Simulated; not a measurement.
Values for one crystal, relaxed and computed with PBEsol in a plane-wave PAW code; other levels are named.

```yaml
volume_per_atom: 12.90 Å³
electronic_character: metallic (no gap)
Density of states at the Fermi level: 0.05 states/eV per atom (mean over ±0.08 eV)
Bulk modulus (Birch–Murnaghan fit): 145 GPa
Formation energy from the elements (no fitted shifts): -1.03 eV/atom
zone_centre_stability: no imaginary mode at Γ
hill_bulk_and_shear_moduli: 145 and 48.5 GPa
```

Q: Pick the material that matches.
A. ReC, rock salt
B. TaN, rock salt
C. VO2, rutile
D. CdO, rock salt

A: D, CdO, rock salt

Space group Fm-3m (rock salt). The cell was relaxed with PBEsol under the symmetry of its start. The measured gap is 0.84 eV (lower of two indirect gaps; 0 K or low temperature; 100 K; as given in E. Menéndez-Proupin, G. Gutiérrez, E. Palmero et al., Physical Review B (2004), arXiv:cond-mat/0405700), which this level misses. As this level gives no gap, shear constants depend on the k-mesh and smearing (Fermi–Dirac, 0.1 eV here). The references are the lowest solids computed at this level, not always the standard phases (solids in place of the gases). Scalar-relativistic: spin–orbit coupling is off unless named, which matters more the heavier the elements.

Potentials: the earlier of the program's two PAW sets. The files were generated under PBE; for other functionals the program regenerates the frozen cores, and for LDA and PBEsol the local potential too.
